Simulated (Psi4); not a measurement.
# C2H3ClO (acetyl chloride): a chain of runs, part 2 of 2

Psi4 1.11.

## (3) The harmonic vibrations at BLYP/6-31G(d) (density fitting, Cartesian functions) (run 2)

Contents of calc.py:

```python
import psi4

psi4.set_memory(1600000000)
psi4.set_num_threads(1)
psi4.core.set_output_file('output.dat', False)

mol = psi4.geometry("""
0 1
C      0.163706     0.697440     0.123859
C      0.045918    -0.808533     0.044928
O      0.715958    -1.640914     0.585381
Cl    -1.370833    -1.318413    -1.075467
H      1.000189     0.960775     0.787078
H     -0.777590     1.124113     0.505008
H      0.328366     1.110203    -0.884076
""")

psi4.set_options({
    'basis': '6-31G*',
    't': 600.0,
    'rotational_symmetry_number': 1,
})

E = psi4.frequency("blyp", molecule=mol)
print(f'blyp energy: {E:.10f} Eh')
```

On the command line:

```bash
python calc.py
```

output.dat (excerpt; [...] marks lines left out):

```text
[...]
  Running in c1 symmetry.
[...]
  Nuclear repulsion =  145.708865719128653
[...]
  Multiplicity = 1
[...]
  Nalpha       = 20
  Nbeta        = 20
[...]
    Number of basis functions: 70
[...]
   @DF-RKS iter   1:  -613.09937628497846   -1.77070e-01   1.12686e-02 DIIS/ADIIS
[...]
   @DF-RKS iter  13:  -613.38145284201494   -1.13687e-12   1.83017e-09 DIIS
[...]
  @DF-RKS Final Energy:  -613.38145284201494
   => Energetics <=
    Nuclear Repulsion Energy =            145.6999279868898896
    One-Electron Energy =               -1132.3932081665120677
    Two-Electron Energy =                 421.9642909074866566
    DFT Exchange-Correlation Energy =     -48.6524635698794157
    Empirical Dispersion Energy =           0.0000000000000000
    VV10 Nonlocal Energy =                  0.0000000000000000
    Total Energy =                       -613.3814528420149372
[...]
  -Total Gradient:
     Atom            X                  Y                   Z
    ------   -----------------  -----------------  -----------------
       1        0.000134803801    -0.000385661406     0.000676906168
       2        0.000044290535     0.000082183958    -0.000021612478
       3        0.000008223428    -0.000015622111     0.000019395735
       4       -0.000012924008    -0.000027452124    -0.000002343622
       5       -0.000076639079     0.000002783096     0.000071031687
       6       -0.000289419289     0.000108277953     0.000299036934
       7        0.000223825738     0.000277291737    -0.001017341791
[...]
  ==> Harmonic Vibrational Analysis <==
[...]
  Freq [cm^-1]                 129.6800            327.4203            393.3470
[...]
  IR activ [km/mol]             0.3457              2.6999             29.6785
[...]
  Freq [cm^-1]                 492.4094            568.9409            927.2559
[...]
  IR activ [km/mol]             1.5243             119.2296            75.8079
[...]
  Freq [cm^-1]                1026.9389           1085.8753           1371.3502
[...]
  IR activ [km/mol]             3.8831             120.8399            18.6679
[...]
  Freq [cm^-1]                1455.3938           1455.8656           1849.1936
[...]
  IR activ [km/mol]            10.6914             12.7232             262.5779
[...]
  Freq [cm^-1]                2995.8747           3063.1575           3089.2414
[...]
  IR activ [km/mol]             0.5742              0.7936              7.1941
[...]
```

On the terminal:

```text
Warning: used thermodynamics relations inappropriate for low-frequency modes: ['129.6800' '327.4203' '393.3470' '492.4094' '568.9409']
blyp energy: -613.3814551446 Eh
```

It took 3.7 min on 1 thread of Intel Xeon Platinum 8259CL at 2.50GHz (Skylake/Cascade Lake), shared host; peak memory 0.52 GiB.

## (4) The excited states at TDA-BLYP/6-31G(d) (density fitting, Cartesian functions, save jk yes) (run 3)

Contents of calc.inp:

```
memory 1600 MB

molecule {
  0 1
  C      0.163706     0.697440     0.123859
  C      0.045918    -0.808533     0.044928
  O      0.715958    -1.640914     0.585381
  Cl    -1.370833    -1.318413    -1.075467
  H      1.000189     0.960775     0.787078
  H     -0.777590     1.124113     0.505008
  H      0.328366     1.110203    -0.884076
  symmetry c1
}

set basis 6-31G*
set reference rks
set save_jk true

from psi4.driver.procrouting.response.scf_response import tdscf_excitations
result, w = energy('blyp', return_wfn=True)
states = tdscf_excitations(w, states=4, tda=True)
print_variables()
```

On the command line:

```bash
psi4 -i calc.inp -o calc.out -n 1
```

calc.out:

```text
Psi4 1.11 release

   => Loading Basis Set <=

    Name: 6-31G*
    Role: ORBITAL
    Keyword: BASIS

         ---------------------------------------------------------
                                   SCF
                              RKS Reference
                        1 Threads,   1525 MiB Core
         ---------------------------------------------------------

  ==> Geometry <==

    Molecular point group: c1
    Full point group: C1

    Geometry (in Angstrom), charge = 0, multiplicity = 1:

       Center              X                  Y                   Z               Mass
    ------------   -----------------  -----------------  -----------------  -----------------
         C            0.592160767741     1.600955632072     0.454785963018    12.000000000000
         C            0.474372767741     0.094982632072     0.375854963018    12.000000000000
         O            1.144412767741    -0.737398367928     0.916307963018    15.994914619570
         CL          -0.942378232259    -0.414897367928    -0.744540036982    34.968852682000
         H            1.428643767741     1.864290632072     1.118004963018     1.007825032230
         H           -0.349135232259     2.027628632072     0.835934963018     1.007825032230
         H            0.756820767741     2.013718632072    -0.553149036982     1.007825032230

  Running in c1 symmetry.

  Rotational constants: A =      0.32928  B =      0.15517  C =      0.10761 [cm^-1]
  Rotational constants: A =   9871.44274  B =   4651.87192  C =   3225.99308 [MHz]
  Nuclear repulsion =  145.708865719128653

  Charge       = 0
  Multiplicity = 1
  Electrons    = 40
  Nalpha       = 20
  Nbeta        = 20

  ==> Algorithm <==

  SCF Algorithm Type is DF.
  DIIS enabled.
  MOM disabled.
  Fractional occupation disabled.
  Guess Type is SAD.
  Energy threshold   = 1.00e-06
  Density threshold  = 1.00e-06
  Integral threshold = 1.00e-12

  ==> Primary Basis <==

  Basis Set: 6-31G*
    Blend: 6-31G*
    Number of shells: 32
    Number of basis functions: 70
    Number of Cartesian functions: 70
    Spherical Harmonics?: false
    Max angular momentum: 2

  ==> DFT Potential <==

   => LibXC <=

    Version 7.1.2

   => Composite Functional: BLYP <=

    BLYP GGA Exchange-Correlation Functional

    Deriv               =              1
    GGA                 =           TRUE
    Meta                =          FALSE

    Exchange Hybrid     =          FALSE
    MP2 Hybrid          =          FALSE

   => Exchange Functionals <=

    1.0000     XC_GGA_X_B88

   => Correlation Functionals <=

    1.0000     XC_GGA_C_LYP

   => LibXC Density Thresholds  <==

    XC_GGA_C_LYP:  1.00E-14
    XC_GGA_X_B88:  1.00E-15

   => Molecular Quadrature <=

    Radial Scheme          =       TREUTLER
    Pruning Scheme         =           NONE
    Nuclear Scheme         =       TREUTLER

    Blocking Scheme        =         OCTREE
    BS radius alpha        =              1
    Pruning alpha          =              1
    Radial Points          =             75
    Spherical Points       =            302
    Total Points           =         149107
    Total Blocks           =           1198
    Max Points             =            254
    Max Functions          =             69
    Weights Tolerance      =       1.00E-15

   => Loading Basis Set <=

    Name: (6-31G* AUX)
    Role: JKFIT
    Keyword: DF_BASIS_SCF

  ==> Integral Setup <==

  DFHelper Memory: AOs need 0.019 GiB; user supplied 0.860 GiB.
  SCF_SUBTYPE=INCORE selected. In-core MEM_DF algorithm will be used.
  Using in-core AOs.

  ==> MemDFJK: Density-Fitted J/K Matrices <==

    J tasked:                   Yes
    K tasked:                    No
    wK tasked:                   No
    Memory [MiB]:               880
    Algorithm:                 Core
    Schwarz Cutoff:           1E-12
    Mask sparsity (%):       0.5306
    Fitting Condition:        1E-10

   => Auxiliary Basis Set <=

  Basis Set: (6-31G* AUX)
    Blend: CC-PVDZ-JKFIT
    Number of shells: 135
    Number of basis functions: 448
    Number of Cartesian functions: 448
    Spherical Harmonics?: false
    Max angular momentum: 3

  Cached 100.0% of DFT collocation blocks in 0.258 [GiB].

  Minimum eigenvalue in the overlap matrix is 5.2398753309E-03.
  Reciprocal condition number of the overlap matrix is 8.2077372514E-04.
    Using symmetric orthogonalization.

  ==> Pre-Iterations <==

  SCF Guess: Superposition of Atomic Densities via on-the-fly atomic UHF (no occupation information).

   -------------------------
    Irrep   Nso     Nmo
   -------------------------
     A         70      70
   -------------------------
    Total      70      70
   -------------------------

  ==> Iterations <==

                           Total Energy        Delta E     RMS |[F,P]|

   @DF-RKS iter SAD:  -612.92230650692170   -6.12922e+02   0.00000e+00
   @DF-RKS iter   1:  -613.09937628426121   -1.77070e-01   1.12686e-02 ADIIS/DIIS
   @DF-RKS iter   2:  -611.98190652803839    1.11747e+00   2.43941e-02 ADIIS/DIIS
   @DF-RKS iter   3:  -613.24793226600502   -1.26603e+00   7.42950e-03 ADIIS/DIIS
   @DF-RKS iter   4:  -613.37371391800127   -1.25782e-01   1.95874e-03 ADIIS/DIIS
   @DF-RKS iter   5:  -613.37951505554497   -5.80114e-03   7.91715e-04 ADIIS/DIIS
   @DF-RKS iter   6:  -613.38126929917053   -1.75424e-03   2.76163e-04 ADIIS/DIIS
   @DF-RKS iter   7:  -613.38143334619110   -1.64047e-04   9.26471e-05 DIIS
   @DF-RKS iter   8:  -613.38145444000486   -2.10938e-05   1.85243e-05 DIIS
   @DF-RKS iter   9:  -613.38145512036795   -6.80363e-07   3.36565e-06 DIIS
   @DF-RKS iter  10:  -613.38145514333621   -2.29683e-08   4.91317e-07 DIIS
  Energy and wave function converged.

  ==> Post-Iterations <==

   Electrons on quadrature grid:
      Ntotal   =   40.0000282059 ; deviation = 2.821e-05

    Orbital Energies [Eh]
    ---------------------

    Doubly Occupied:

       1A   -100.742955     2A    -18.841674     3A    -10.078407
       4A     -9.967511     5A     -9.170607     6A     -7.003064
       7A     -6.994368     8A     -6.992841     9A     -0.993757
      10A     -0.753005    11A     -0.686877    12A     -0.499429
      13A     -0.432564    14A     -0.421785    15A     -0.413120
      16A     -0.368311    17A     -0.352923    18A     -0.270904
      19A     -0.267105    20A     -0.249337

    Virtual:

      21A     -0.072621    22A     -0.021902    23A      0.068991
      24A      0.104669    25A      0.117145    26A      0.187756
      27A      0.235333    28A      0.346754    29A      0.386947
      30A      0.420565    31A      0.423424    32A      0.478215
      33A      0.479094    34A      0.547129    35A      0.600539
      36A      0.613222    37A      0.629547    38A      0.730858
      39A      0.767495    40A      0.803298    41A      0.818448
      42A      0.822304    43A      0.827301    44A      0.829336
      45A      0.861882    46A      0.960741    47A      0.963078
      48A      0.973966    49A      1.044270    50A      1.248175
      51A      1.322365    52A      1.474611    53A      1.496342
      54A      1.642413    55A      1.711108    56A      1.728234
      57A      1.753011    58A      1.956416    59A      1.961419
      60A      2.068735    61A      2.190829    62A      2.277158
      63A      2.413443    64A      2.495601    65A      2.734671
      66A      2.857143    67A      3.791461    68A      3.933893
      69A      4.161195    70A      4.255597

    Final Occupation by Irrep:
              A
    DOCC [    20 ]
    NA   [    20 ]
    NB   [    20 ]

  @DF-RKS Final Energy:  -613.38145514333621

   => Energetics <=

    Nuclear Repulsion Energy =            145.7088657191286529
    One-Electron Energy =               -1132.4098393145186492
    Two-Electron Energy =                 421.9727628700262585
    DFT Exchange-Correlation Energy =     -48.6532444179725232
    Empirical Dispersion Energy =           0.0000000000000000
    VV10 Nonlocal Energy =                  0.0000000000000000
    Total Energy =                       -613.3814551433362112

Computation Completed

Properties will be evaluated at   0.000000,   0.000000,   0.000000 [a0]

Properties computed using the SCF density matrix

 Multipole Moments:

 ------------------------------------------------------------------------------------
     Multipole            Electronic (a.u.)      Nuclear  (a.u.)        Total (a.u.)
 ------------------------------------------------------------------------------------

 L = 1.  Multiply by 2.5417464519 to convert [e a0] to [Debye]
 Dipole X            :         -2.3863978            2.5896858            0.2032880
 Dipole Y            :         -4.7980865            5.9126229            1.1145364
 Dipole Z            :         -1.8487330            1.9991782            0.1504451
 Magnitude           :                                                    1.1428697

 ------------------------------------------------------------------------------------

	total time  =          5 seconds =       0.08 minutes

******************************************************************************************
**********                               WARNING                                **********
**********       The names of excited state variables changed between 1.5       **********
**********     and 1.6. For a quick solution, remove the symmetry specifier     **********
**********   from the variable name. For full details, see 'Notes on Psivars'   **********
**********                        in the documentation.                         **********
******************************************************************************************

         ---------------------------------------------------------
                         TDSCF excitation energies
         ---------------------------------------------------------

  ==> Options <==

     Residual threshold  : 1.0000e-04
     Initial guess       : denominators
     Reference           : RHF
     Solver type         : TDA (Davidson)

  ==> Requested Excitations <==

      4 singlet states with A symmetry

  ==> Seeking the lowest 4 singlet states with A symmetry

                         Generalized Davidson Solver

  ==> Options <==

    Max number of iterations        = 60
    Eigenvector tolerance           = 1.0000e-04
    Max number of expansion vectors = 800

  => Iterations <=
                           Max[D[value]]     Max[|R|]   # vectors
  DavidsonSolver iter   1:   2.60456e-01  7.34341e-02     16
  DavidsonSolver iter   2:   4.69691e-03  1.06678e-02     20
  DavidsonSolver iter   3:   1.11121e-04  2.09450e-03     24
  DavidsonSolver iter   4:   3.43481e-06  3.22447e-04     28
  DavidsonSolver iter   5:   7.30669e-08  4.39103e-05     30      Converged

******************************************************************************************
**********                               WARNING                                **********
**********  Length-gauge rotatory strengths are **NOT** gauge-origin invariant  **********
******************************************************************************************

                                    Excitation Energy         Total Energy        Oscillator Strength             Rotatory Strength
     #   Sym: GS->ES (Trans)        au              eV              au          au (length)    au (velocity)    au (length)    au (velocity)
    ---- -------------------- --------------- --------------- --------------- --------------- --------------- --------------- ---------------
     1        A->A (1 A)       0.18264         4.96980        -613.19882       0.0000          0.0000         -0.0000          0.0000
     2        A->A (1 A)       0.19736         5.37057        -613.18409       0.0000          0.0000          0.0000          0.0000
     3        A->A (1 A)       0.21223         5.77505        -613.16923       0.0062          0.0038          0.0000         -0.0000
     4        A->A (1 A)       0.25566         6.95677        -613.12580       0.0114          0.0013          0.0000          0.0000

Contributing excitations
Only contributions with abs(coeff) > 1.00e-01 will be printed:

Excited State    1 (1 A):   0.18264 au   249.48 nm f = 0.0000
  Sums of squares: Xssq =  1.000000e+00
     19a  ->  21a     0.146764 ( 2.154%)
     20a  ->  21a    -0.988661 (97.745%)

Excited State    2 (1 A):   0.19736 au   230.86 nm f = 0.0000
  Sums of squares: Xssq =  1.000000e+00
     19a  ->  21a     0.988833 (97.779%)
     20a  ->  21a     0.145995 ( 2.131%)

Excited State    3 (1 A):   0.21223 au   214.69 nm f = 0.0062
  Sums of squares: Xssq =  1.000000e+00
     18a  ->  21a    -0.897153 (80.488%)
     19a  ->  22a     0.135023 ( 1.823%)
     20a  ->  22a     0.405747 (16.463%)

Excited State    4 (1 A):   0.25566 au   178.22 nm f = 0.0114
  Sums of squares: Xssq =  1.000000e+00
     17a  ->  21a    -0.155130 ( 2.407%)
     18a  ->  21a    -0.152907 ( 2.338%)
     19a  ->  22a     0.736608 (54.259%)
     20a  ->  22a    -0.630121 (39.705%)

******************************************************************************************
**********                               WARNING                                **********
**********       The names of excited state variables changed between 1.5       **********
**********     and 1.6. For a quick solution, remove the symmetry specifier     **********
**********   from the variable name. For full details, see 'Notes on Psivars'   **********
**********                        in the documentation.                         **********
******************************************************************************************

  Variable Map:
  ----------------------------------------------------------------------------
  "CURRENT ENERGY"              =>    -613.381455143336
  "CURRENT REFERENCE ENERGY"    =>    -613.381455143336
  "DD SOLVATION ENERGY"         =>       0.000000000000
  "DFT FUNCTIONAL TOTAL ENERGY" =>    -613.381455143336
  "DFT TOTAL ENERGY"            =>    -613.381455143336
  "DFT VV10 ENERGY"             =>       0.000000000000
  "DFT XC ENERGY"               =>     -48.653244417973
  "GRID ELECTRONS ALPHA"        =>      20.000014102931
  "GRID ELECTRONS BETA"         =>      20.000014102931
  "GRID ELECTRONS TOTAL"        =>      40.000028205862
  "NUCLEAR REPULSION ENERGY"    =>     145.708865719129
  "ONE-ELECTRON ENERGY"         =>   -1132.409839314519
  "PCM POLARIZATION ENERGY"     =>       0.000000000000
  "PE ENERGY"                   =>       0.000000000000
  "SCF ITERATION ENERGY"        =>    -613.381455143336
  "SCF ITERATIONS"              =>      10.000000000000
  "SCF TOTAL ENERGY"            =>    -613.381455143336
  "TWO-ELECTRON ENERGY"         =>     421.972762870026
  "XC GRID RADIAL POINTS"       =>      75.000000000000
  "XC GRID SPHERICAL POINTS"    =>     302.000000000000
  "XC GRID TOTAL POINTS"        =>  149107.000000000000

  Array Variable Map:
  ----------------------------------------------------------------------------
  "CURRENT DIPOLE"              =>       0.203288010115 ... 0.150445129004 1 by 3
  "SCF DIPOLE"                  =>       0.203288010115 ... 0.150445129004 1 by 3
  "SCF TOTAL ENERGIES"          =>    -612.922306506922 ... -613.381455143336 1 by 11

    Psi4 run time: 0:00:14.08
```

It took 16 s on 1 thread of Intel Xeon Platinum 8259CL at 2.50GHz (Skylake/Cascade Lake), shared host; peak memory 0.5 GiB.

The roots found:

```
excited state  energy (eV)  strength  label
            1        4.970    0.0000    A 1
            2        5.371    0.0000    A 1
            3        5.775    0.0062    A 1
            4        6.957    0.0114    A 1
```

## (5) Summary of results

The summary covers parts 1 to 2.

```
                                                                  quantity             value
                               run 1, BLYP/6-31G*: total energy at the end     -613.38146 Eh
                                         run 1, BLYP/6-31G*: dipole moment            2.90 D
                                           run 1, BLYP/6-31G*: HOMO energy          -6.78 eV
                                           run 1, BLYP/6-31G*: LUMO energy          -1.98 eV
                                         run 1, BLYP/6-31G*: HOMO–LUMO gap           4.81 eV
                            run 2, BLYP/6-31G*: lowest harmonic wavenumber          130 cm⁻¹
                           run 2, BLYP/6-31G*: highest harmonic wavenumber         3089 cm⁻¹
                                     run 2, BLYP/6-31G*: zero-point energy      121.0 kJ/mol
run 2, BLYP/6-31G*: ideal-gas entropy at 600 K (symmetry number 1 as used)  85.0 cal/(mol K)
                 run 3, TDA-BLYP/6-31G*: ground-state or mean-field energy     -613.38146 Eh
            run 3, TDA-BLYP/6-31G*: dipole moment (BLYP Kohn–Sham density)            2.90 D
             run 3, TDA-BLYP/6-31G*: HOMO energy (BLYP Kohn–Sham orbitals)          -6.78 eV
             run 3, TDA-BLYP/6-31G*: LUMO energy (BLYP Kohn–Sham orbitals)          -1.98 eV
           run 3, TDA-BLYP/6-31G*: HOMO–LUMO gap (BLYP Kohn–Sham orbitals)           4.81 eV
                          run 3, TDA-BLYP/6-31G*: lowest excitation energy           4.97 eV
```

In words: The optimisation (run 1, BLYP/6-31G*) took 7 steps and changed the energy by -0.087 eV. All 15 modes (run 2, BLYP/6-31G*) are real, so the shape is a minimum at this level. At BLYP/6-31G*: The measured dipole moment is 2.72 D (NIST CCCBDB); the computed value is 0.18 D (7 %) too high. The brightest of the 4 transitions from the ground state lies at 6.96 eV (178 nm, f = 0.011); the lowest, at 4.97 eV, has f = 0.000. Roots above 6.8 eV lie over the negative of the HOMO energy, where those of Rydberg kind are poorly described; valence roots are less touched.
